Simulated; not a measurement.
CaB$_{6}$:
```cif
data_B6Ca
_chemical_formula_sum 'Ca1 B6'
_space_group_name_H-M_alt 'Pm-3m'
_space_group_IT_number 221
_space_group_name_Hall '-P 4 2 3'
_cell_length_a 4.08768
_cell_length_b 4.08768
_cell_length_c 4.08768
_cell_angle_alpha 90.000
_cell_angle_beta 90.000
_cell_angle_gamma 90.000
loop_
_atom_site_label
_atom_site_type_symbol
_atom_site_symmetry_multiplicity
_atom_site_Wyckoff_symbol
_atom_site_fract_x
_atom_site_fract_y
_atom_site_fract_z
_atom_site_occupancy
Ca1 Ca 1 b 0.50000 0.50000 0.50000 1
B1 B 6 e 0.00000 0.00000 0.29849 1
```

Relaxed with LDA.

Task: Decompose the optical modes at the zone centre into irreducible representations, and say which are infrared and Raman allowed.

Result: Point group m-3m: Γ_opt = A1g + Eg + T1g + 2T1u + T2g + T2u. Infrared: T1u. Raman: A1g, Eg, T2g.

Task: Assign frequencies (DFPT, plane-wave PAW LDA).

Result: T1u 122, T2u 494, T1g 594, T2g 806, T1u 901, Eg 1186, A1g 1313 cm⁻¹.

The cell was relaxed with LDA under the symmetry of its start; of distortions, only those at the zone centre were tested. The measured gap is 1.00 eV (temperature not stated; as given in Zhigang Wu, D. J. Singh, R. E. Cohen, Physical Review B (2004), arXiv:cond-mat/0401246), which this level misses. As this level gives no gap, phonon frequencies hold no LO–TO term and depend on the k-mesh and smearing (Fermi–Dirac, 0.1 eV here).

Potentials: the later of the program's two PAW sets.
